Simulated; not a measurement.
**AlH2+ (triplet): trial inputs and their diagnosis at distance Al1–H2 = 2.118 Å**

2 inputs are run for AlH2+ (triplet) as typed; the log has to tell whether the result can be used and what must change.

The runs use an electronic-structure code, Gaussian basis; the settings change from run to run.

## Step 1: The system

The geometry derives from a PBE0/def2-TZVP stationary point (not a proven minimum). One bond is set to the value named and the two fragments are kept rigid.

3 atoms, charge 1, spin multiplicity 3.

Atoms are counted from 1 here; the program's logs count them from 0.

Bond lengths: Al1–H3 1.722 Å.

## Step 2: Attempt 1

in.yaml

```yaml
crystal:
  periodic: [false, false, false]
  atoms:
    - {symbol: Al, position_ang: [0.000000, -0.007186, -0.113827]}
    - {symbol: H, position_ang: [0.000000, 1.099131, 1.692270]}
    - {symbol: H, position_ang: [0.000000, -0.906765, 1.354764]}
basis:
  gaussian: {orbitals: "6-31G*"}
total_charge: 1
magnetization: {spin_polarized: false, initial_magnetization: 2}
correlation: {method: mp2, frozen_orbitals: {Al: 20}}
accuracy: high
```

Command:

```
$ dft run in.yaml --threads 1 --pin off --events-out ev --progress --plain --max-ram 2393MiB
```

Output:

```text
Functional definition: HF
  name "HF"
  cite "Fock, Z. Phys. 61, 126 (1930) doi:10.1007/BF01340294"
  parent pbe
  exchange = exact_x
  correlation = 0
Error: "frozen_orbitals" has no count for H
```

It took 0.03 s on 1 thread of Intel Xeon Platinum 8259CL at 2.50GHz, shared host.

What is wrong: The run was refused. The frozen-orbital counts are incomplete or too large. Cure: leave frozen_orbitals out, or give each element a count that its core has.

## Step 3: Attempt 2

in.yaml

```yaml
crystal:
  periodic: [false, false, false]
  atoms:
    - {symbol: Al, position_ang: [0.050000, 1.399131, 1.742270]}
    - {symbol: H, position_ang: [0.000000, 1.099131, 1.692270]}
    - {symbol: H, position_ang: [0.000000, -0.906765, 1.354764]}
basis:
  gaussian: {orbitals: 6-31G}
total_charge: 1
magnetization: {spin_polarized: false, initial_magnetization: 2}
correlation: {active_space: {ras: {orbitals: [1, 2, 9], electrons: 4, max_holes: 4, max_particles: 4}, fixed_orbitals: true}}
scf: {lower_state_search: light}
```

Launched as before.

Output:

```text
Functional definition: HF
  name "HF"
  cite "Fock, Z. Phys. 61, 126 (1930) doi:10.1007/BF01340294"
  parent pbe
  exchange = exact_x
  correlation = 0
205 factors; integrals over basis functions are off by at most 1.4e-4 eV
mean field evaluation 1: about -6447.9526 eV, gradient 9.2e0 eV
mean field evaluation 2: about -6447.9540 eV, gradient 9.2e0 eV
mean field evaluation 4: about -6448.6455 eV, gradient 9.5e-1 eV
mean field evaluation 8: about -6448.7059 eV, gradient 3.0e-1 eV
mean field evaluation 16: about -6448.7877 eV, gradient 1.5e-6 eV
mean field evaluation 32: about -6448.7633 eV, gradient 3.7e-1 eV
mean field evaluation 64: about -6448.5161 eV, gradient 1.4e-1 eV
mean field -6448.78770621 eV, -236.9885770579 hartree, gradient 2.5e-6 eV, S^2 2.000000; 10 other end points of the search recorded, 0 dependent functions left out
reference -6448.78770621 eV, -236.9885770579 hartree; 8, 6 occupied and 9, 11 virtual orbitals, 205 factors
state -6449.52336479 eV, -237.0156120120 hartree
Total energy: -6449.52336479 eV, -237.0156120120 hartree
```

Run time: 0.45 s. Hardware: 1 thread of Intel Xeon Platinum 8259CL at 2.50GHz, shared host.

What is wrong: The run converged, which proves nothing about the input. One atom lies on top of another. The shortest distance is 0.31 Å, against 1.72 Å in the geometry of step 1. Its energy belongs to another geometry. Cure: restore its position.

## Step 4: How the runs ended

| attempt | level | ended | cause | time |
| --- | --- | --- | --- | --- |
| 1 | MP2 on ROHF/6-31G* | refused | the frozen-orbital counts are incomplete or too large | 0.03 s |
| 2 | CISDTQ/6-31G | converged | one atom lies on top of another | 0.45 s |

1 refused, 1 converged. The input that converges on a wrong geometry or spin is the dangerous one: no error points at it, so geometry and ⟨S²⟩ have to be checked.
